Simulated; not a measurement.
# The cluster B₄H+: a spread of methods and bases

Aim: run the cluster B₄H+ under a spread of inputs, and see what each costs and gives.

Program: an electronic-structure code, Gaussian basis. Level of theory: the settings change from run to run. These are calculated values, not measurements.

1 further run of the same task is left out (set aside as unsound or not needed).

### 1 The molecule

The structure was relaxed beforehand with r2SCAN-D4 in a triple-zeta def2 set.

5 atoms, charge 1, spin multiplicity 1.

Atoms are counted from 1 here; the program's logs count them from 0.

Bond lengths: B1–B2 1.548 Å, B1–B4 1.548 Å, B2–B3 1.604 Å, B2–B4 1.857 Å, B3–B4 1.604 Å, B3–H5 1.189 Å. Angles: B2–B1–B4 73.7°, B1–B2–B3 107.8°, B1–B2–B4 53.1°, B3–B2–B4 54.6°, B2–B3–B4 70.8°, B2–B3–H5 144.7°, B4–B3–H5 144.6°, B1–B4–B2 53.2°, B1–B4–B3 107.8°, B2–B4–B3 54.6°.

### 2 LC-wPBE/ANO-RCC-VTZP

Options: charge 0, multiplicity 2.

in.yaml

```yaml
crystal:
  periodic: [false, false, false]
  atoms:
    - {symbol: B, position_ang: [-0.718624, -0.393072, 1.548709]}
    - {symbol: B, position_ang: [0.498376, -0.686013, 0.637563]}
    - {symbol: B, position_ang: [0.326219, 0.178118, -0.702245]}
    - {symbol: B, position_ang: [-0.919265, 0.455468, 0.269444]}
    - {symbol: H, position_ang: [0.813304, 0.445499, -1.753471]}
basis:
  gaussian: {orbitals: ANO-RCC-VTZP}
magnetization: {spin_polarized: true, initial_magnetization: 1}
hamiltonian: {xc: {name: LC-wPBE}}
```

On the command line:

```bash
$ dft run in.yaml --threads 4 --pin off --events-out ev --progress --plain --max-ram 3916MiB
```

Standard output:

```text
Functional definition: LC-wPBE
  name "LC-wPBE"
  cite "Vydrov & Scuseria, J. Chem. Phys. 125, 234109 (2006) doi:10.1063/1.2409292"
  cite "Heyd & Scuseria, J. Chem. Phys. 120, 7274 (2004) doi:10.1063/1.1668634"
  cite "Ernzerhof & Perdew, J. Chem. Phys. 109, 3313 (1998) doi:10.1063/1.476928"
  cite "Perdew, Burke & Ernzerhof, Phys. Rev. Lett. 77, 3865 (1996) doi:10.1103/PhysRevLett.77.3865"
  parent pbe
  parameter omega = 0.4/bohr
  exchange = pbe_x_sr(omega) + exact_x_lr(omega)
  correlation = pbe_c
1119 factors; their error is unknown
340 factors; integrals over basis functions are off by at most 3.2e-5 eV
mean field evaluation 1: about -2711.1761 eV, gradient 1.7e1 eV
mean field evaluation 2: about -2712.3004 eV, gradient 1.1e1 eV
mean field evaluation 4: about -2713.0277 eV, gradient 1.3e0 eV
mean field evaluation 8: about -2713.0717 eV, gradient 2.5e-1 eV
mean field evaluation 16: about -2713.0728 eV, gradient 7.6e-3 eV
mean field evaluation 32: about -2712.3222 eV, gradient 4.7e0 eV
mean field -2713.07276142 eV, -99.7035849954 hartree, gradient 1.7e-5 eV, S^2 0.792375; 6 other end points of the search recorded, 0 dependent functions left out
reference -2713.07276143 eV, -99.7035849957 hartree; 11, 10 occupied and 123, 124 virtual orbitals, 1119 factors
Total energy: -2713.07276143 eV, -99.7035849957 hartree
Relativity: scalar
```

Wall time 5.5 s (4 threads of Arm Neoverse V1, shared host).

⟨S²⟩ 0.792.

### 3 CCSD/ANO-RCC-VTZP

Set apart from the defaults: atoms shaken by 0.08 Å, correlated electrons set to outside_noble_gas, the search for lower states set to light.

in.yaml

```yaml
crystal:
  periodic: [false, false, false]
  atoms:
    - {symbol: B, position_ang: [-0.718574, -0.325839, 1.689558]}
    - {symbol: B, position_ang: [0.549155, -0.690253, 0.685228]}
    - {symbol: B, position_ang: [0.308288, 0.125187, -0.657427]}
    - {symbol: B, position_ang: [-0.907527, 0.477169, 0.343061]}
    - {symbol: H, position_ang: [0.831275, 0.360899, -1.760049]}
basis:
  gaussian: {orbitals: ANO-RCC-VTZP}
total_charge: 1
hamiltonian: {xc: {name: HF}}
correlation: {method: ccsd, electrons: outside_noble_gas}
scf: {lower_state_search: light}
```

Launched as before.

Standard output (excerpt; [...] marks lines left out):

```text
Functional definition: HF
  name "HF"
  cite "Fock, Z. Phys. 61, 126 (1930) doi:10.1007/BF01340294"
  parent pbe
[...]
818 factors; integrals over basis functions are off by at most 8.2e-4 eV
[...]
mean field -2688.86496132 eV, -98.8139647502 hartree, gradient 3.5e-6 eV, S^2 0.000000; 2 other end points of the search recorded, 0 dependent functions left out; unrestricted orbitals would lower it
determinant -2688.86496132 eV, -98.8139647502 hartree, with singles and doubles -2698.78372361 eV, -99.1784725415 hartree
determinant -2685.83529966 eV, -98.7026267380 hartree, with singles and doubles -2695.87807685 eV, -99.0716919926 hartree
4 core orbitals not correlated: weight in the atoms' cores, before any rotation towards them, 1.000 or more for the frozen orbitals, at most 0.000 for the correlated occupied ones
reference -2688.86496132 eV, -98.8139647502 hartree; 6, 6 occupied and 124, 124 virtual orbitals, 818 factors
second order -8.91526977 eV of doubles, -0.00000000 eV of singles
cycle   1  -9.70264723 eV  change   -5.1e-1 eV  update   2.6e-2
[...]
cycle  13  -9.74475150 eV  change   -7.7e-6 eV  update   1.2e-5
Total energy: -2698.60971281 eV, -99.1720777624 hartree
Relativity: scalar
```

Run time: 5 s. Hardware: 4 threads of Arm Neoverse V1, shared host; peak memory 0.69 GiB.

T1 0.034 (high: a single determinant is a poor start).

### 4 HSE06/def2-SVPD

Options: charge +2, multiplicity 2.

in.yaml

```yaml
crystal:
  periodic: [false, false, false]
  atoms:
    - {symbol: B, position_ang: [-0.718624, -0.393072, 1.548709]}
    - {symbol: B, position_ang: [0.498376, -0.686013, 0.637563]}
    - {symbol: B, position_ang: [0.326219, 0.178118, -0.702245]}
    - {symbol: B, position_ang: [-0.919265, 0.455468, 0.269444]}
    - {symbol: H, position_ang: [0.813304, 0.445499, -1.753471]}
basis:
  gaussian: {orbitals: def2-SVPD}
total_charge: 2
magnetization: {spin_polarized: true, initial_magnetization: 1}
hamiltonian: {xc: {name: HSE06}}
scf: {omitted_lower_state_checks: [starts]}
output: {forces: true}
```

The command is unchanged.

Standard output (excerpt; [...] marks lines left out):

```text
Functional definition: HSE06
  name "HSE06"
  cite "Heyd, Scuseria & Ernzerhof, J. Chem. Phys. 118, 8207 (2003) doi:10.1063/1.1564060"
  cite "Krukau, Vydrov, Izmaylov & Scuseria, J. Chem. Phys. 125, 224106 (2006) doi:10.1063/1.2404663"
  cite "Heyd & Scuseria, J. Chem. Phys. 120, 7274 (2004) doi:10.1063/1.1668634"
  cite "Ernzerhof & Perdew, J. Chem. Phys. 109, 3313 (1998) doi:10.1063/1.476928"
  cite "Perdew, Burke & Ernzerhof, Phys. Rev. Lett. 77, 3865 (1996) doi:10.1103/PhysRevLett.77.3865"
  parent pbe
[...]
  # The whole range is PBE's own exchange, as in plane waves. The composition of these papers is wPBEh.
[...]
700 factors; their error is unknown
101 factors; integrals over basis functions are off by at most 7.8e-7 eV
[...]
mean field -2682.47562096 eV, -98.5791608229 hartree, gradient 1.5e-9 eV, S^2 0.762762; 0 other end points of the search recorded, 0 dependent functions left out
[...]
reference -2682.47566120 eV, -98.5791623017 hartree; 10, 9 occupied and 78, 79 virtual orbitals, 700 factors
Total energy: -2682.47566120 eV, -98.5791623017 hartree
Atom 0 at    -0.718624    -0.393072     1.548709 Å, force    -0.951103    -0.522356     2.054018 eV/Å
Atom 1 at     0.498376    -0.686013     0.637563 Å, force     0.046633    -0.480831     0.802804 eV/Å
Atom 2 at     0.326219     0.178118    -0.702245 Å, force     1.396137     0.764751    -3.009663 eV/Å
Atom 3 at    -0.919265     0.455468     0.269444 Å, force    -0.699377     0.123869     0.601919 eV/Å
Atom 4 at     0.813304     0.445499    -1.753471 Å, force     0.207710     0.114567    -0.449077 eV/Å
Dipole moment:    -0.187175    -0.102251     0.403086 e Å
Checks for a lower state left out: starts
```

Wall time 3.8 s (4 threads of Arm Neoverse V1, shared host).

Largest force 3.405 eV/Å, ⟨S²⟩ 0.763.

### 5 HF/def2-TZVP

Set apart from the defaults: multiplicity 3, restricted open-shell orbitals, coordinates scaled by 1.25, relativity set to none.

in.yaml

```yaml
crystal:
  periodic: [false, false, false]
  atoms:
    - {symbol: B, position_ang: [-0.898280, -0.491340, 1.935886]}
    - {symbol: B, position_ang: [0.622970, -0.857516, 0.796954]}
    - {symbol: B, position_ang: [0.407774, 0.222647, -0.877806]}
    - {symbol: B, position_ang: [-1.149081, 0.569335, 0.336804]}
    - {symbol: H, position_ang: [1.016630, 0.556874, -2.191839]}
basis:
  gaussian: {orbitals: def2-TZVP}
total_charge: 1
magnetization: {spin_polarized: false, initial_magnetization: 2}
hamiltonian: {xc: {name: HF}, pseudopotentials: {relativity: none}}
output: {forces: true}
```

The command is unchanged.

Standard output (excerpt; [...] marks lines left out):

```text
Functional definition: HF
  name "HF"
  cite "Fock, Z. Phys. 61, 126 (1930) doi:10.1007/BF01340294"
  parent pbe
[...]
944 factors; their error is unknown
[...]
mean field -2684.81056578 eV, -98.6649684624 hartree, gradient 1.1e-5 eV, S^2 2.000000; 5 other end points of the search recorded, 0 dependent functions left out
[...]
reference -2684.81056578 eV, -98.6649684624 hartree; 11, 9 occupied and 119, 121 virtual orbitals, 944 factors
Total energy: -2684.81056578 eV, -98.6649684624 hartree
Atom 0 at    -0.898280    -0.491340     1.935886 Å, force     1.762755     0.963853    -3.798974 eV/Å
Atom 1 at     0.622970    -0.857516     0.796954 Å, force    -3.516112     2.949335    -1.122879 eV/Å
Atom 2 at     0.407774     0.222647    -0.877806 Å, force    -0.089425    -0.044214     0.183168 eV/Å
Atom 3 at    -1.149081     0.569335     0.336804 Å, force     3.689438    -2.854065     0.750888 eV/Å
Atom 4 at     1.016630     0.556874    -2.191839 Å, force    -1.846655    -1.014910     3.987798 eV/Å
Dipole moment:     0.035919     0.019818    -0.077116 e Å
```

Run time: 3.7 s. Hardware: 4 threads of Arm Neoverse V1, shared host.

Largest force 4.725 eV/Å.

### 6 All runs side by side

| level | charge | multiplicity | geometry | functions | energy (eV) | time |
| --- | --- | --- | --- | --- | --- | --- |
| LC-wPBE/ANO-RCC-VTZP | 0 | 2 | relaxed | 134 | -2713.073 | 5.5 s |
| CCSD/ANO-RCC-VTZP | 1 | 1 | shaken | 134 | -2698.610 | 5 s |
| HSE06/def2-SVPD | 2 | 2 | relaxed | 88 | -2682.476 | 3.8 s |
| HF/def2-TZVP | 1 | 3 | scaled | 130 | -2684.811 | 3.7 s |

### 7 Outcome

| quantity | value |
| --- | --- |
| runs | 4 |
| quickest | HF/def2-TZVP, 3.7 s |
| slowest | LC-wPBE/ANO-RCC-VTZP, 5.5 s |

**Reading.** The runs differ in state or geometry as well as level, so their energies can't be set against each other. The times lie within a factor of two.
